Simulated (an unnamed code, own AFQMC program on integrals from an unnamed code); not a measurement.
# AlBH (doublet): quantum Monte Carlo beside coupled cluster at distance B1–Al2 = 1.686 Å, 6-31G

How near does AFQMC come to the top of the ladder for AlBH (doublet)?

Method: 6-31G, frozen cores; program: unnamed code, Gaussian basis, and an in-house AFQMC program on its integrals; all values are calculated.

The runs, in order: Full CI; PBE (unrestricted); r2SCAN (unrestricted); PBE0 (unrestricted); B3LYP (unrestricted); wB97M-V (unrestricted); B2PLYP (unrestricted); CCSD(T) on UHF; Full CI; Full CI (quartet); CCSDT(Q) on UHF; CCSDTQ on UHF; Phaseless AFQMC, CISD trial on UHF; Free-projection AFQMC, CISD trial on UHF; Phaseless AFQMC, single-determinant trial on UHF; CCSD(T) on ROHF; Full CI; CCSDT(Q) on ROHF; CCSDTQ on ROHF; Phaseless AFQMC, CISD trial on ROHF; Free-projection AFQMC, CISD trial on ROHF.

2 further runs of the same task are left out: 2 that didn't finish.

## (1) The geometry

The geometry derives from a PBE0/def2-TZVP stationary point (not a proven minimum). One bond is set to the value named and the two fragments are kept rigid.

3 atoms, charge 0, spin multiplicity 2.

Atoms are counted from 1 here; the program's logs count them from 0.

Bond lengths: B1–Al2 1.686 Å, Al2–H3 1.601 Å. Angles: B1–Al2–H3 125.0°.

## (2) Full CI

Input file in.yaml:

```yaml
crystal:
  periodic: [false, false, false]
  atoms:
    - {symbol: B, position_ang: [0.000000, -0.106827, 1.235933]}
    - {symbol: Al, position_ang: [0.000000, 0.084457, -0.439181]}
    - {symbol: H, position_ang: [0.000000, -1.115013, -1.500000]}
basis:
  gaussian: {orbitals: 6-31G}
magnetization: {spin_polarized: false, initial_magnetization: 1}
correlation: {method: fci, electrons: outside_noble_gas}
```

Started as:

```
$ dft run in.yaml --threads 1 --pin off --events-out ev --progress --plain --max-ram 16896MiB --backend cuda --devices 0, --max-vram 18GiB
```

Standard output, shortened:

```text
Functional definition: HF
  name "HF"
  cite "Fock, Z. Phys. 61, 126 (1930) doi:10.1007/BF01340294"
  parent pbe
[...]
509 factors; integrals over basis functions are off by at most 1.4e-7 eV
[...]
mean field -7262.11310663 eV, -266.8777342315 hartree, gradient 9.8e-7 eV, S^2 0.750000; 15 other end points of the search recorded, 0 dependent functions left out
[...]
determinant -7262.11310663 eV, -266.8777342315 hartree, with singles and doubles -7264.93017414 eV, -266.9812595531 hartree
determinant -7261.96052966 eV, -266.8721271314 hartree, with singles and doubles -7265.22879230 eV, -266.9922335680 hartree
[...]
determinant -7261.96052966 eV, -266.8721271314 hartree, with singles and doubles -7265.22910024 eV, -266.9922448848 hartree
unrestricted determinant -7263.29332681 eV, -266.9211065232 hartree, S^2 1.6951
6 core orbitals not correlated: weight in the atoms' cores, before any rotation towards them, 1.000 or more for the frozen orbitals, at most 0.000 for the correlated occupied ones
reference -7262.11310663 eV, -266.8777342315 hartree; 4, 3 occupied and 14, 15 virtual orbitals, 509 factors
state -7265.44376083 eV, -267.0001335158 hartree
6 core orbitals not correlated: weight in the atoms' cores, before any rotation towards them, 1.000 or more for the frozen orbitals, at most 0.000 for the correlated occupied ones
state -7265.44388511 eV, -267.0001380831 hartree
Total energy: -7265.44388511 eV, -267.0001380831 hartree
```

It took 23 s on 1 × NVIDIA H100 80GB HBM3 with 1 thread of AMD EPYC 7R13 (Zen 3), shared host; peak host memory 0.83 GiB.

From the report: 1,247,040 determinants, symmetry A''.

## (3) PBE (unrestricted)

in.yaml: that of step 2 with these lines changed.

```diff
@@ -8,3 +8,4 @@
   gaussian: {orbitals: 6-31G}
-magnetization: {spin_polarized: false, initial_magnetization: 1}
-correlation: {method: fci, electrons: outside_noble_gas}
+magnetization: {spin_polarized: true, initial_magnetization: 1}
+hamiltonian: {xc: {name: PBE}}
+output: {orbitals: {seedname: orbitals}}
```

Started as:

```
$ dft run in.yaml --threads 1 --pin off --events-out ev --progress --plain --max-ram 5632MiB --backend cpu
```

Standard output, shortened:

```text
Functional definition: PBE
  name "PBE"
  cite "Perdew, Burke & Ernzerhof, Phys. Rev. Lett. 77, 3865 (1996) doi:10.1103/PhysRevLett.77.3865"
  parent pbe
[...]
296 factors; integrals over basis functions are off by at most 1.5e-4 eV
[...]
mean field -7276.65492492 eV, -267.4121361970 hartree, gradient 2.9e-6 eV, S^2 1.466998; 16 other end points of the search recorded, 0 dependent functions left out
reference -7276.65496014 eV, -267.4121374913 hartree; 10, 9 occupied and 14, 15 virtual orbitals, 296 factors
Total energy: -7276.65496014 eV, -267.4121374913 hartree
```

Run time: 2.7 s. Hardware: 1 thread of AMD EPYC 7R13 (Zen 3), shared host; peak memory 0.72 GiB.

From the report: ⟨S²⟩ of the determinant 1.467 (pure doublet: 0.75). The determinant is far from a pure spin state, so its energy mixes those of several spin states (harmless only where they are near-degenerate, as at dissociation).

## (4) r2SCAN (unrestricted)

in.yaml: that of step 3 with these lines changed.

```diff
@@ -9,3 +9,2 @@
 magnetization: {spin_polarized: true, initial_magnetization: 1}
-hamiltonian: {xc: {name: PBE}}
-output: {orbitals: {seedname: orbitals}}
+hamiltonian: {xc: {name: r2SCAN}}
```

Same command.

Standard output, shortened:

```text
Functional definition: r2SCAN
  name "r2SCAN"
  cite "Furness, Kaplan, Ning, Perdew & Sun, J. Phys. Chem. Lett. 11, 8208 (2020) doi:10.1021/acs.jpclett.0c02405"
  cite "Furness, Kaplan, Ning, Perdew & Sun, J. Phys. Chem. Lett. 11, 9248 (2020) doi:10.1021/acs.jpclett.0c03077"
  parent r2scan
[...]
296 factors; integrals over basis functions are off by at most 1.5e-4 eV
[...]
mean field -7280.40971687 eV, -267.5501222559 hartree, gradient 4.3e-6 eV, S^2 1.579516; 15 other end points of the search recorded, 0 dependent functions left out
reference -7280.40973172 eV, -267.5501228016 hartree; 10, 9 occupied and 14, 15 virtual orbitals, 296 factors
Total energy: -7280.40973172 eV, -267.5501228016 hartree
```

Run time: 6.5 s. Hardware: 1 thread of AMD EPYC 7R13 (Zen 3), shared host; peak memory 0.72 GiB.

From the report: ⟨S²⟩ of the determinant 1.580 (pure doublet: 0.75). The determinant is far from a pure spin state, so its energy mixes those of several spin states (harmless only where they are near-degenerate, as at dissociation).

## (5) PBE0 (unrestricted)

in.yaml: that of step 4 with these lines changed.

```diff
@@ -9,2 +9,3 @@
 magnetization: {spin_polarized: true, initial_magnetization: 1}
-hamiltonian: {xc: {name: r2SCAN}}
+hamiltonian: {xc: {name: PBE0}}
+output: {orbitals: {seedname: orbitals}}
```

The command is unchanged.

Standard output, shortened:

```text
Functional definition: PBE0
  name "PBE0"
  cite "Adamo & Barone, J. Chem. Phys. 110, 6158 (1999) doi:10.1063/1.478522"
  cite "Perdew, Burke & Ernzerhof, Phys. Rev. Lett. 77, 3865 (1996) doi:10.1103/PhysRevLett.77.3865"
  parent pbe
[...]
296 factors; integrals over basis functions are off by at most 1.5e-4 eV
[...]
mean field -7277.37078448 eV, -267.4384435507 hartree, gradient 1.0e-5 eV, S^2 1.553457; 10 other end points of the search recorded, 0 dependent functions left out
reference -7277.37081122 eV, -267.4384445334 hartree; 10, 9 occupied and 14, 15 virtual orbitals, 296 factors
Total energy: -7277.37081122 eV, -267.4384445334 hartree
```

Run time: 2.7 s. Hardware: 1 thread of AMD EPYC 7R13 (Zen 3), shared host; peak memory 0.72 GiB.

From the report: ⟨S²⟩ of the determinant 1.553 (pure doublet: 0.75). The determinant is far from a pure spin state, so its energy mixes those of several spin states (harmless only where they are near-degenerate, as at dissociation).

## (6) B3LYP (unrestricted)

in.yaml: that of step 5 with these lines changed.

```diff
@@ -9,3 +9,2 @@
 magnetization: {spin_polarized: true, initial_magnetization: 1}
-hamiltonian: {xc: {name: PBE0}}
-output: {orbitals: {seedname: orbitals}}
+hamiltonian: {xc: {name: B3LYP}}
```

Launched as before.

Standard output, shortened:

```text
Functional definition: B3LYP
  name "B3LYP"
  cite "Stephens, Devlin, Chabalowski & Frisch, J. Phys. Chem. 98, 11623 (1994) doi:10.1021/j100096a001"
  cite "Becke, Phys. Rev. A 38, 3098 (1988) doi:10.1103/PhysRevA.38.3098"
  cite "Lee, Yang & Parr, Phys. Rev. B 37, 785 (1988) doi:10.1103/PhysRevB.37.785"
  cite "Vosko, Wilk & Nusair, Can. J. Phys. 58, 1200 (1980) doi:10.1139/p80-159"
[...]
296 factors; integrals over basis functions are off by at most 1.5e-4 eV
[...]
mean field -7282.19327357 eV, -267.6156667557 hartree, gradient 6.8e-6 eV, S^2 1.494744; 12 other end points of the search recorded, 0 dependent functions left out
reference -7282.19347112 eV, -267.6156740157 hartree; 10, 9 occupied and 14, 15 virtual orbitals, 296 factors
Total energy: -7282.19347112 eV, -267.6156740157 hartree
```

Wall time 2.8 s (1 thread of AMD EPYC 7R13 (Zen 3), shared host); peak memory 0.72 GiB.

From the report: ⟨S²⟩ of the determinant 1.495 (pure doublet: 0.75). The determinant is far from a pure spin state, so its energy mixes those of several spin states (harmless only where they are near-degenerate, as at dissociation).

## (7) wB97M-V (unrestricted)

in.yaml: that of step 6 with these lines changed.

```diff
@@ -9,2 +9,3 @@
 magnetization: {spin_polarized: true, initial_magnetization: 1}
-hamiltonian: {xc: {name: B3LYP}}
+hamiltonian: {xc: {name: wB97M-V}}
+output: {orbitals: {seedname: orbitals}}
```

Launched as before.

Standard output, shortened:

```text
Functional definition: wB97M-V
  name "wB97M-V"
  cite "Mardirossian & Head-Gordon, J. Chem. Phys. 144, 214110 (2016) doi:10.1063/1.4952647"
  cite "Becke, J. Chem. Phys. 107, 8554 (1997) doi:10.1063/1.475007"
  cite "Vydrov & Van Voorhis, J. Chem. Phys. 133, 244103 (2010) doi:10.1063/1.3521275"
  # Of w^i u^j: cxij and so on, Table III.
[...]
  gx(w, u) = 1 - cx + cx01*u + cx10*w
[...]
296 factors; integrals over basis functions are off by at most 1.5e-4 eV
121 factors; integrals over basis functions are off by at most 6.1e-6 eV
[...]
mean field -7280.38934614 eV, -267.5493736454 hartree, gradient 7.2e-6 eV, S^2 1.478982; 12 other end points of the search recorded, 0 dependent functions left out
reference -7280.38938488 eV, -267.5493750693 hartree; 10, 9 occupied and 14, 15 virtual orbitals, 296 factors
Total energy: -7280.38938488 eV, -267.5493750693 hartree
```

Wall time 12 s (1 thread of AMD EPYC 7R13 (Zen 3), shared host); peak memory 0.72 GiB.

From the report: ⟨S²⟩ of the determinant 1.479 (pure doublet: 0.75). The determinant is far from a pure spin state, so its energy mixes those of several spin states (harmless only where they are near-degenerate, as at dissociation).

## (8) B2PLYP (unrestricted)

in.yaml: that of step 7 with these lines changed.

```diff
@@ -9,3 +9,3 @@
 magnetization: {spin_polarized: true, initial_magnetization: 1}
-hamiltonian: {xc: {name: wB97M-V}}
-output: {orbitals: {seedname: orbitals}}
+hamiltonian: {xc: {name: B2PLYP}}
+correlation: {electrons: outside_noble_gas}
```

The command is unchanged.

Standard output, shortened:

```text
Functional definition: B2PLYP
  name "B2PLYP"
  cite "Grimme, J. Chem. Phys. 124, 034108 (2006) doi:10.1063/1.2148954"
  cite "Becke, Phys. Rev. A 38, 3098 (1988) doi:10.1103/PhysRevA.38.3098"
  cite "Lee, Yang & Parr, Phys. Rev. B 37, 785 (1988) doi:10.1103/PhysRevB.37.785"
[...]
296 factors; integrals over basis functions are off by at most 1.5e-4 eV
[...]
mean field -7276.26647139 eV, -267.3978607931 hartree, gradient 3.9e-6 eV, S^2 1.609021; 11 other end points of the search recorded, 0 dependent functions left out
6 core orbitals not correlated: weight in the atoms' cores, before any rotation towards them, 1.000 or more for the frozen orbitals, at most 0.000 for the correlated occupied ones
reference -7276.26659640 eV, -267.3978653872 hartree; 4, 3 occupied and 14, 15 virtual orbitals, 296 factors
second order -2.05390010 eV of doubles, -0.00000000 eV of singles
Total energy: -7276.82114943 eV, -267.4182448350 hartree
```

It took 3 s on 1 thread of AMD EPYC 7R13 (Zen 3), shared host; peak memory 0.72 GiB.

From the report: ⟨S²⟩ of the determinant 1.609 (pure doublet: 0.75). The determinant is far from a pure spin state, so its energy mixes those of several spin states (harmless only where they are near-degenerate, as at dissociation).

## (9) CCSD(T) on UHF

in.yaml: that of step 8 with these lines changed.

```diff
@@ -9,3 +9,2 @@
 magnetization: {spin_polarized: true, initial_magnetization: 1}
-hamiltonian: {xc: {name: B2PLYP}}
-correlation: {electrons: outside_noble_gas}
+correlation: {method: ccsd_t, electrons: outside_noble_gas, hamiltonian_folder: ham}
```

Started as:

```
$ dft run in.yaml --threads 1 --pin off --events-out ev --progress --plain --max-ram 16896MiB --backend cuda --devices 0, --max-vram 18GiB
```

Standard output, shortened:

```text
Functional definition: HF
  name "HF"
  cite "Fock, Z. Phys. 61, 126 (1930) doi:10.1007/BF01340294"
  parent pbe
[...]
296 factors; integrals over basis functions are off by at most 1.5e-4 eV
[...]
mean field -7263.29317549 eV, -266.9211009623 hartree, gradient 4.5e-6 eV, S^2 1.695088; 25 other end points of the search recorded, 0 dependent functions left out
determinant -7263.29317549 eV, -266.9211009623 hartree, with singles and doubles -7265.39186999 eV, -266.9982265625 hartree
[...]
reference -7262.97063251 eV, -266.9092477265 hartree; 4, 3 occupied and 14, 15 virtual orbitals, 296 factors
second order -1.45428774 eV of doubles, -0.00000000 eV of singles
cycle   1  -2.40525392 eV  change    2.6e-6 eV  update   5.2e-6
perturbative correction -0.15553445 eV, -0.0057157857 hartree
WARN: the results are in doubt because among natural orbitals full CI differs from the method by +0.201 eV
Total energy: -7265.53142088 eV, -267.0033549632 hartree
In doubt: among natural orbitals full CI differs from the method by +0.201 eV
```

It took 35 s on 1 × NVIDIA H100 80GB HBM3 with 1 thread of AMD EPYC 7R13 (Zen 3), shared host; peak host memory 0.82 GiB.

From the report: ⟨S²⟩ of the determinant 1.708 (pure doublet: 0.75); correlation -2.5608 eV; T1 0.043; largest double amplitude 0.31. The determinant is far from a pure spin state, so its energy mixes those of several spin states (harmless only where they are near-degenerate, as at dissociation). The program marks this result as in doubt; its last lines say why.

This run also writes the integrals to the folder ham.

## (10) Full CI

Input file in.yaml:

```yaml
hamiltonian:
  integrals:
    folder: ../ham
correlation: {method: fci}
```

Same command.

Standard output:

```text
Functional definition: HF
  name "HF"
  cite "Fock, Z. Phys. 61, 126 (1930) doi:10.1007/BF01340294"
  parent pbe
  exchange = exact_x
  correlation = 0
reference -7262.97063251 eV, -266.9092477265 hartree; 4, 3 occupied and 14, 15 virtual orbitals, 296 factors
state -7265.83234660 eV, -267.0144137796 hartree
Total energy: -7265.83234660 eV, -267.0144137796 hartree
```

Wall time 19 s (1 × NVIDIA H100 80GB HBM3 with 1 thread of AMD EPYC 7R13 (Zen 3), shared host); peak host memory 0.76 GiB.

From the report: 1,247,040 determinants.

(Part 1 of 3 ends here.)
